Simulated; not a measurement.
# CH2N (doublet): PBE-QIDH, RPA-PBE over a scan of the distance N1–C2, cc-pVDZ

How well do these functionals follow the top wave-function level for CH2N (doublet) over a scan of the distance N1–C2?

Computed with an electronic-structure code, Gaussian basis. Level: cc-pVDZ, all electrons in the functionals, frozen cores in the correlation of double hybrids and RPA.

To be run: PBE-QIDH, RPA-PBE, at 0.983 Å; 1.101 Å; 1.237 Å; 1.374 Å; 1.485 Å; 1.722 Å; 1.978 Å; 2.231 Å; 2.672 Å; 3.274 Å; 4.247 Å.

22 further runs of the same task are left out: 4 for a known fault of the program, 15 that didn't finish, 3 set aside as unsound or not needed.

### Step 1. The system

The geometry derives from a PBE0/def2-TZVP stationary point (not a proven minimum). One bond is set to the value named and the two fragments are kept rigid.

4 atoms, charge 0, spin multiplicity 2.

Atoms are counted from 1 here; the program's logs count them from 0.

Bond lengths: N1–C2 1.237 Å, C2–H3 1.099 Å, C2–H4 1.099 Å. Angles: N1–C2–H3 121.4°, N1–C2–H4 121.4°, H3–C2–H4 117.1°.

No dispersion term is added.

The geometry shown and the zero of energy belong to the point 1.237 Å. The yardstick, UCCSDT(Q), and other wave-function levels (R restricted, U unrestricted, valence and pair active spaces) come from earlier runs.

### Step 2. PBE-QIDH, 0.983 Å

in.yaml reads:

```yaml
crystal:
  periodic: [false, false, false]
  atoms:
    - {symbol: N, position_ang: [0.000000, 0.000000, 0.533048]}
    - {symbol: C, position_ang: [0.000000, 0.000000, -0.449952]}
    - {symbol: H, position_ang: [0.000000, -0.937350, -1.022881]}
    - {symbol: H, position_ang: [0.000000, 0.937349, -1.022881]}
basis:
  gaussian: {orbitals: cc-pVDZ}
magnetization: {spin_polarized: true, initial_magnetization: 1}
hamiltonian: {xc: {name: PBE-QIDH}}
correlation: {electrons: outside_noble_gas}
```

On the command line:

```console
> dft run in.yaml --threads 1 --pin off --events-out ev --progress --plain --max-ram 2393MiB
```

What it wrote:

```text
Functional definition: PBE-QIDH
  name "PBE-QIDH"
  cite "Brémond, Sancho-García, Pérez-Jiménez & Adamo, J. Chem. Phys. 141, 031101 (2014) doi:10.1063/1.4890314"
  cite "Perdew, Burke & Ernzerhof, Phys. Rev. Lett. 77, 3865 (1996) doi:10.1103/PhysRevLett.77.3865"
  parameter a = 3^(-1/3)
  parameter c = 1/3
  exchange = (1 - a)*pbe_x + a*exact_x
  correlation = (1 - c)*pbe_c + c*(mp2_os + mp2_ss)
353 factors; integrals over basis functions are off by at most 8.5e-4 eV
mean field evaluation 1: about -2543.0748 eV, gradient 2.4e1 eV
mean field evaluation 2: about -2543.0745 eV, gradient 2.4e1 eV
mean field evaluation 4: about -2545.8816 eV, gradient 2.2e0 eV
mean field evaluation 8: about -2545.9311 eV, gradient 9.3e-2 eV
mean field evaluation 16: about -2545.9313 eV, gradient 3.3e-5 eV
mean field -2545.93134000 eV, -93.5612510506 hartree, gradient 5.2e-6 eV, S^2 0.765906; 0 other end points of the search recorded, 0 dependent functions left out
2 core orbitals not correlated: weight in the atoms' cores, before any rotation towards them, 1.000 or more for the frozen orbitals, at most 0.000 for the correlated occupied ones
reference -2545.93134556 eV, -93.5612512552 hartree; 6, 5 occupied and 30, 31 virtual orbitals, 353 factors
second order -7.59357005 eV of doubles, -0.00000000 eV of singles
Total energy: -2548.46253558 eV, -93.6542707726 hartree
```

Run time: 0.51 s. Hardware: 1 thread of Intel Xeon 6975P-C, shared host.

From the report: ⟨S²⟩ of the determinant 0.766 (pure doublet: 0.75).

### Step 3. PBE-QIDH, 1.101 Å

in.yaml reads:

```yaml
crystal:
  periodic: [false, false, false]
  atoms:
    - {symbol: N, position_ang: [0.000000, 0.000000, 0.592090]}
    - {symbol: C, position_ang: [0.000000, 0.000000, -0.508910]}
    - {symbol: H, position_ang: [0.000000, -0.937350, -1.081839]}
    - {symbol: H, position_ang: [0.000000, 0.937349, -1.081839]}
basis:
  gaussian: {orbitals: cc-pVDZ}
magnetization: {spin_polarized: true, initial_magnetization: 1}
hamiltonian: {xc: {name: PBE-QIDH}}
correlation: {electrons: outside_noble_gas}
```

The command is unchanged.

What it wrote, cut to the lines that bear on the results:

```text
Functional definition: PBE-QIDH
  name "PBE-QIDH"
  cite "Brémond, Sancho-García, Pérez-Jiménez & Adamo, J. Chem. Phys. 141, 031101 (2014) doi:10.1063/1.4890314"
  cite "Perdew, Burke & Ernzerhof, Phys. Rev. Lett. 77, 3865 (1996) doi:10.1103/PhysRevLett.77.3865"
[...]
353 factors; integrals over basis functions are off by at most 1.1e-3 eV
[...]
mean field -2549.61377946 eV, -93.6965782049 hartree, gradient 1.9e-6 eV, S^2 0.768514; 0 other end points of the search recorded, 0 dependent functions left out
2 core orbitals not correlated: weight in the atoms' cores, before any rotation towards them, 1.000 or more for the frozen orbitals, at most 0.000 for the correlated occupied ones
reference -2549.61378529 eV, -93.6965784190 hartree; 6, 5 occupied and 30, 31 virtual orbitals, 353 factors
second order -7.80008987 eV of doubles, -0.00000000 eV of singles
Total energy: -2552.21381524 eV, -93.7921277575 hartree
```

Wall time 0.55 s (1 thread of Intel Xeon 6975P-C, shared host).

From the report: ⟨S²⟩ of the determinant 0.769 (pure doublet: 0.75).

### Step 4. PBE-QIDH, 1.237 Å

in.yaml reads:

```yaml
crystal:
  periodic: [false, false, false]
  atoms:
    - {symbol: N, position_ang: [0.000000, 0.000000, 0.660040]}
    - {symbol: C, position_ang: [0.000000, 0.000000, -0.576764]}
    - {symbol: H, position_ang: [0.000000, -0.937350, -1.149693]}
    - {symbol: H, position_ang: [0.000000, 0.937349, -1.149693]}
basis:
  gaussian: {orbitals: cc-pVDZ}
magnetization: {spin_polarized: true, initial_magnetization: 1}
hamiltonian: {xc: {name: PBE-QIDH}}
correlation: {electrons: outside_noble_gas}
```

Same command.

What it wrote, cut to the lines that bear on the results:

```text
Functional definition: PBE-QIDH
  name "PBE-QIDH"
  cite "Brémond, Sancho-García, Pérez-Jiménez & Adamo, J. Chem. Phys. 141, 031101 (2014) doi:10.1063/1.4890314"
  cite "Perdew, Burke & Ernzerhof, Phys. Rev. Lett. 77, 3865 (1996) doi:10.1103/PhysRevLett.77.3865"
[...]
353 factors; integrals over basis functions are off by at most 1.1e-3 eV
[...]
mean field -2550.65013283 eV, -93.7346634889 hartree, gradient 8.1e-6 eV, S^2 0.801556; 0 other end points of the search recorded, 0 dependent functions left out
2 core orbitals not correlated: weight in the atoms' cores, before any rotation towards them, 1.000 or more for the frozen orbitals, at most 0.000 for the correlated occupied ones
reference -2550.65013888 eV, -93.7346637111 hartree; 6, 5 occupied and 30, 31 virtual orbitals, 353 factors
second order -8.00613958 eV of doubles, -0.00000000 eV of singles
Total energy: -2553.31885207 eV, -93.8327371120 hartree
```

Run time: 0.63 s. Hardware: 1 thread of Intel Xeon 6975P-C, shared host.

From the report: ⟨S²⟩ of the determinant 0.802 (pure doublet: 0.75).

### Step 5. PBE-QIDH, 1.374 Å

in.yaml reads:

```yaml
crystal:
  periodic: [false, false, false]
  atoms:
    - {symbol: N, position_ang: [0.000000, 0.000000, 0.728687]}
    - {symbol: C, position_ang: [0.000000, 0.000000, -0.645313]}
    - {symbol: H, position_ang: [0.000000, -0.937350, -1.218242]}
    - {symbol: H, position_ang: [0.000000, 0.937349, -1.218242]}
basis:
  gaussian: {orbitals: cc-pVDZ}
magnetization: {spin_polarized: true, initial_magnetization: 1}
hamiltonian: {xc: {name: PBE-QIDH}}
correlation: {electrons: outside_noble_gas}
```

Launched as before.

What it wrote, cut to the lines that bear on the results:

```text
Functional definition: PBE-QIDH
  name "PBE-QIDH"
  cite "Brémond, Sancho-García, Pérez-Jiménez & Adamo, J. Chem. Phys. 141, 031101 (2014) doi:10.1063/1.4890314"
  cite "Perdew, Burke & Ernzerhof, Phys. Rev. Lett. 77, 3865 (1996) doi:10.1103/PhysRevLett.77.3865"
[...]
354 factors; integrals over basis functions are off by at most 9.4e-4 eV
[...]
mean field -2550.16451439 eV, -93.7168173403 hartree, gradient 1.8e-6 eV, S^2 1.025403; 1 other end points of the search recorded, 0 dependent functions left out
2 core orbitals not correlated: weight in the atoms' cores, before any rotation towards them, 1.000 or more for the frozen orbitals, at most 0.000 for the correlated occupied ones
reference -2550.16452030 eV, -93.7168175575 hartree; 6, 5 occupied and 30, 31 virtual orbitals, 354 factors
second order -7.75580308 eV of doubles, -0.00000000 eV of singles
Total energy: -2552.74978800 eV, -93.8118243929 hartree
```

It took 0.94 s on 1 thread of Intel Xeon 6975P-C, shared host.

From the report: ⟨S²⟩ of the determinant 1.025 (pure doublet: 0.75).

From 1.237 Å: +54.9 kJ/mol.

### Step 6. PBE-QIDH, 1.485 Å

in.yaml reads:

```yaml
crystal:
  periodic: [false, false, false]
  atoms:
    - {symbol: N, position_ang: [0.000000, 0.000000, 0.784226]}
    - {symbol: C, position_ang: [0.000000, 0.000000, -0.700774]}
    - {symbol: H, position_ang: [0.000000, -0.937350, -1.273703]}
    - {symbol: H, position_ang: [0.000000, 0.937349, -1.273703]}
basis:
  gaussian: {orbitals: cc-pVDZ}
magnetization: {spin_polarized: true, initial_magnetization: 1}
hamiltonian: {xc: {name: PBE-QIDH}}
correlation: {electrons: outside_noble_gas}
```

Same command.

What it wrote, cut to the lines that bear on the results:

```text
Functional definition: PBE-QIDH
  name "PBE-QIDH"
  cite "Brémond, Sancho-García, Pérez-Jiménez & Adamo, J. Chem. Phys. 141, 031101 (2014) doi:10.1063/1.4890314"
  cite "Perdew, Burke & Ernzerhof, Phys. Rev. Lett. 77, 3865 (1996) doi:10.1103/PhysRevLett.77.3865"
[...]
355 factors; integrals over basis functions are off by at most 1.1e-3 eV
[...]
mean field -2549.42268745 eV, -93.6895557030 hartree, gradient 1.0e-5 eV, S^2 1.270165; 3 other end points of the search recorded, 0 dependent functions left out
2 core orbitals not correlated: weight in the atoms' cores, before any rotation towards them, 1.000 or more for the frozen orbitals, at most 0.000 for the correlated occupied ones
reference -2549.42269322 eV, -93.6895559152 hartree; 6, 5 occupied and 30, 31 virtual orbitals, 355 factors
second order -7.36989994 eV of doubles, -0.00000000 eV of singles
Total energy: -2551.87932654 eV, -93.7798355243 hartree
```

Run time: 1.4 s. Hardware: 1 thread of Intel Xeon 6975P-C, shared host.

From the report: ⟨S²⟩ of the determinant 1.270 (pure doublet: 0.75). The determinant is far from a pure spin state, so its energy mixes those of several spin states (harmless only where they are near-degenerate, as at dissociation).

From 1.237 Å: +138.9 kJ/mol.

### Step 7. PBE-QIDH, 1.722 Å

in.yaml reads:

```yaml
crystal:
  periodic: [false, false, false]
  atoms:
    - {symbol: N, position_ang: [0.000000, 0.000000, 0.902810]}
    - {symbol: C, position_ang: [0.000000, 0.000000, -0.819190]}
    - {symbol: H, position_ang: [0.000000, -0.937350, -1.392119]}
    - {symbol: H, position_ang: [0.000000, 0.937349, -1.392119]}
basis:
  gaussian: {orbitals: cc-pVDZ}
magnetization: {spin_polarized: true, initial_magnetization: 1}
hamiltonian: {xc: {name: PBE-QIDH}}
correlation: {electrons: outside_noble_gas}
```

Launched as before.

What it wrote, cut to the lines that bear on the results:

```text
Functional definition: PBE-QIDH
  name "PBE-QIDH"
  cite "Brémond, Sancho-García, Pérez-Jiménez & Adamo, J. Chem. Phys. 141, 031101 (2014) doi:10.1063/1.4890314"
  cite "Perdew, Burke & Ernzerhof, Phys. Rev. Lett. 77, 3865 (1996) doi:10.1103/PhysRevLett.77.3865"
[...]
355 factors; integrals over basis functions are off by at most 1.4e-3 eV
[...]
mean field -2547.75452581 eV, -93.6282518933 hartree, gradient 3.2e-6 eV, S^2 1.614894; 3 other end points of the search recorded, 0 dependent functions left out
2 core orbitals not correlated: weight in the atoms' cores, before any rotation towards them, 1.000 or more for the frozen orbitals, at most 0.000 for the correlated occupied ones
reference -2547.75453153 eV, -93.6282521037 hartree; 6, 5 occupied and 30, 31 virtual orbitals, 355 factors
second order -6.91053626 eV of doubles, -0.00000000 eV of singles
Total energy: -2550.05804362 eV, -93.7129046115 hartree
```

It took 1.4 s on 1 thread of Intel Xeon 6975P-C, shared host.

From the report: ⟨S²⟩ of the determinant 1.615 (pure doublet: 0.75). The determinant is far from a pure spin state, so its energy mixes those of several spin states (harmless only where they are near-degenerate, as at dissociation).

From 1.237 Å: +314.6 kJ/mol.

### Step 8. PBE-QIDH, 1.978 Å

in.yaml reads:

```yaml
crystal:
  periodic: [false, false, false]
  atoms:
    - {symbol: N, position_ang: [0.000000, 0.000000, 1.030901]}
    - {symbol: C, position_ang: [0.000000, 0.000000, -0.947099]}
    - {symbol: H, position_ang: [0.000000, -0.937350, -1.520028]}
    - {symbol: H, position_ang: [0.000000, 0.937349, -1.520028]}
basis:
  gaussian: {orbitals: cc-pVDZ}
magnetization: {spin_polarized: true, initial_magnetization: 1}
hamiltonian: {xc: {name: PBE-QIDH}}
correlation: {electrons: outside_noble_gas}
```

The command is unchanged.

What it wrote, cut to the lines that bear on the results:

```text
Functional definition: PBE-QIDH
  name "PBE-QIDH"
  cite "Brémond, Sancho-García, Pérez-Jiménez & Adamo, J. Chem. Phys. 141, 031101 (2014) doi:10.1063/1.4890314"
  cite "Perdew, Burke & Ernzerhof, Phys. Rev. Lett. 77, 3865 (1996) doi:10.1103/PhysRevLett.77.3865"
[...]
355 factors; integrals over basis functions are off by at most 1.3e-3 eV
[...]
mean field -2546.42623825 eV, -93.5794382259 hartree, gradient 1.4e-6 eV, S^2 2.035404; 1 other end points of the search recorded, 0 dependent functions left out
2 core orbitals not correlated: weight in the atoms' cores, before any rotation towards them, 1.000 or more for the frozen orbitals, at most 0.000 for the correlated occupied ones
reference -2546.42624421 eV, -93.5794384448 hartree; 6, 5 occupied and 30, 31 virtual orbitals, 355 factors
second order -6.19030248 eV of doubles, -0.00000000 eV of singles
Total energy: -2548.48967836 eV, -93.6552682515 hartree
```

Run time: 0.84 s. Hardware: 1 thread of Intel Xeon 6975P-C, shared host.

From the report: ⟨S²⟩ of the determinant 2.035 (pure doublet: 0.75). The determinant is far from a pure spin state, so its energy mixes those of several spin states (harmless only where they are near-degenerate, as at dissociation).

From 1.237 Å: +465.9 kJ/mol.

### Step 9. PBE-QIDH, 2.231 Å

in.yaml reads:

```yaml
crystal:
  periodic: [false, false, false]
  atoms:
    - {symbol: N, position_ang: [0.000000, 0.000000, 1.157491]}
    - {symbol: C, position_ang: [0.000000, 0.000000, -1.073509]}
    - {symbol: H, position_ang: [0.000000, -0.937350, -1.646438]}
    - {symbol: H, position_ang: [0.000000, 0.937349, -1.646439]}
basis:
  gaussian: {orbitals: cc-pVDZ}
magnetization: {spin_polarized: true, initial_magnetization: 1}
hamiltonian: {xc: {name: PBE-QIDH}}
correlation: {electrons: outside_noble_gas}
```

Same command.

What it wrote, cut to the lines that bear on the results:

```text
Functional definition: PBE-QIDH
  name "PBE-QIDH"
  cite "Brémond, Sancho-García, Pérez-Jiménez & Adamo, J. Chem. Phys. 141, 031101 (2014) doi:10.1063/1.4890314"
  cite "Perdew, Burke & Ernzerhof, Phys. Rev. Lett. 77, 3865 (1996) doi:10.1103/PhysRevLett.77.3865"
[...]
356 factors; integrals over basis functions are off by at most 1.4e-3 eV
[...]
mean field -2545.85359389 eV, -93.5583939339 hartree, gradient 2.9e-6 eV, S^2 2.421445; 1 other end points of the search recorded, 0 dependent functions left out
2 core orbitals not correlated: weight in the atoms' cores, before any rotation towards them, 1.000 or more for the frozen orbitals, at most 0.000 for the correlated occupied ones
reference -2545.85360007 eV, -93.5583941612 hartree; 6, 5 occupied and 30, 31 virtual orbitals, 356 factors
second order -5.51456278 eV of doubles, -0.00000000 eV of singles
Total energy: -2547.69178767 eV, -93.6259463093 hartree
```

It took 1.1 s on 1 thread of Intel Xeon 6975P-C, shared host.

From the report: ⟨S²⟩ of the determinant 2.421 (pure doublet: 0.75). The determinant is far from a pure spin state, so its energy mixes those of several spin states (harmless only where they are near-degenerate, as at dissociation).

From 1.237 Å: +542.9 kJ/mol.

### Step 10. PBE-QIDH, 2.672 Å

in.yaml reads:

```yaml
crystal:
  periodic: [false, false, false]
  atoms:
    - {symbol: N, position_ang: [0.000000, 0.000000, 1.378147]}
    - {symbol: C, position_ang: [0.000000, 0.000000, -1.293853]}
    - {symbol: H, position_ang: [0.000000, -0.937350, -1.866782]}
    - {symbol: H, position_ang: [0.000000, 0.937349, -1.866782]}
basis:
  gaussian: {orbitals: cc-pVDZ}
magnetization: {spin_polarized: true, initial_magnetization: 1}
hamiltonian: {xc: {name: PBE-QIDH}}
correlation: {electrons: outside_noble_gas}
```

The command is unchanged.

What it wrote, cut to the lines that bear on the results:

```text
Functional definition: PBE-QIDH
  name "PBE-QIDH"
  cite "Brémond, Sancho-García, Pérez-Jiménez & Adamo, J. Chem. Phys. 141, 031101 (2014) doi:10.1063/1.4890314"
  cite "Perdew, Burke & Ernzerhof, Phys. Rev. Lett. 77, 3865 (1996) doi:10.1103/PhysRevLett.77.3865"
[...]
359 factors; integrals over basis functions are off by at most 6.2e-4 eV
[...]
mean field -2545.57776687 eV, -93.5482574779 hartree, gradient 1.6e-6 eV, S^2 2.675355; 1 other end points of the search recorded, 0 dependent functions left out
2 core orbitals not correlated: weight in the atoms' cores, before any rotation towards them, 1.000 or more for the frozen orbitals, at most 0.000 for the correlated occupied ones
reference -2545.57777303 eV, -93.5482577044 hartree; 6, 5 occupied and 30, 31 virtual orbitals, 359 factors
second order -5.13454816 eV of doubles, -0.00000000 eV of singles
Total energy: -2547.28928909 eV, -93.6111547592 hartree
```

Wall time 1.6 s (1 thread of Intel Xeon 6975P-C, shared host).

From the report: ⟨S²⟩ of the determinant 2.675 (pure doublet: 0.75). The determinant is far from a pure spin state, so its energy mixes those of several spin states (harmless only where they are near-degenerate, as at dissociation).

From 1.237 Å: +581.8 kJ/mol.

### Step 11. PBE-QIDH, 3.274 Å

in.yaml reads:

```yaml
crystal:
  periodic: [false, false, false]
  atoms:
    - {symbol: N, position_ang: [0.000000, 0.000000, 1.679360]}
    - {symbol: C, position_ang: [0.000000, 0.000000, -1.594640]}
    - {symbol: H, position_ang: [0.000000, -0.937350, -2.167569]}
    - {symbol: H, position_ang: [0.000000, 0.937349, -2.167569]}
basis:
  gaussian: {orbitals: cc-pVDZ}
magnetization: {spin_polarized: true, initial_magnetization: 1}
hamiltonian: {xc: {name: PBE-QIDH}}
correlation: {electrons: outside_noble_gas}
```

The command is unchanged.

What it wrote, cut to the lines that bear on the results:

```text
Functional definition: PBE-QIDH
  name "PBE-QIDH"
  cite "Brémond, Sancho-García, Pérez-Jiménez & Adamo, J. Chem. Phys. 141, 031101 (2014) doi:10.1063/1.4890314"
  cite "Perdew, Burke & Ernzerhof, Phys. Rev. Lett. 77, 3865 (1996) doi:10.1103/PhysRevLett.77.3865"
[...]
359 factors; integrals over basis functions are off by at most 6.2e-4 eV
[...]
mean field -2545.50185240 eV, -93.5454676726 hartree, gradient 8.3e-7 eV, S^2 2.747590; 1 other end points of the search recorded, 0 dependent functions left out
2 core orbitals not correlated: weight in the atoms' cores, before any rotation towards them, 1.000 or more for the frozen orbitals, at most 0.000 for the correlated occupied ones
reference -2545.50185870 eV, -93.5454679041 hartree; 6, 5 occupied and 30, 31 virtual orbitals, 359 factors
second order -5.03470398 eV of doubles, -0.00000000 eV of singles
Total energy: -2547.18009336 eV, -93.6071418904 hartree
```

It took 2.8 s on 1 thread of Intel Xeon 6975P-C, shared host.

From the report: ⟨S²⟩ of the determinant 2.748 (pure doublet: 0.75). The determinant is far from a pure spin state, so its energy mixes those of several spin states (harmless only where they are near-degenerate, as at dissociation).

From 1.237 Å: +592.3 kJ/mol.

### Step 12. PBE-QIDH, 4.247 Å

in.yaml reads:

```yaml
crystal:
  periodic: [false, false, false]
  atoms:
    - {symbol: N, position_ang: [0.000000, 0.000000, 2.166205]}
    - {symbol: C, position_ang: [0.000000, 0.000000, -2.080795]}
    - {symbol: H, position_ang: [0.000000, -0.937350, -2.653724]}
    - {symbol: H, position_ang: [0.000000, 0.937349, -2.653724]}
basis:
  gaussian: {orbitals: cc-pVDZ}
magnetization: {spin_polarized: true, initial_magnetization: 1}
hamiltonian: {xc: {name: PBE-QIDH}}
correlation: {electrons: outside_noble_gas}
```

Same command.

What it wrote, cut to the lines that bear on the results:

```text
Functional definition: PBE-QIDH
  name "PBE-QIDH"
  cite "Brémond, Sancho-García, Pérez-Jiménez & Adamo, J. Chem. Phys. 141, 031101 (2014) doi:10.1063/1.4890314"
  cite "Perdew, Burke & Ernzerhof, Phys. Rev. Lett. 77, 3865 (1996) doi:10.1103/PhysRevLett.77.3865"
[...]
357 factors; integrals over basis functions are off by at most 6.3e-4 eV
[...]
mean field -2545.47903199 eV, -93.5446290381 hartree, gradient 6.0e-7 eV, S^2 2.760041; 1 other end points of the search recorded, 0 dependent functions left out
2 core orbitals not correlated: weight in the atoms' cores, before any rotation towards them, 1.000 or more for the frozen orbitals, at most 0.000 for the correlated occupied ones
reference -2545.47903869 eV, -93.5446292841 hartree; 6, 5 occupied and 30, 31 virtual orbitals, 357 factors
second order -5.01205185 eV of doubles, -0.00000000 eV of singles
Total energy: -2547.14972264 eV, -93.6060257869 hartree
```

Wall time 3.7 s (1 thread of Intel Xeon 6975P-C, shared host).

From the report: ⟨S²⟩ of the determinant 2.760 (pure doublet: 0.75). The determinant is far from a pure spin state, so its energy mixes those of several spin states (harmless only where they are near-degenerate, as at dissociation).

From 1.237 Å: +595.2 kJ/mol.

(Part 1 of 2 ends here.)
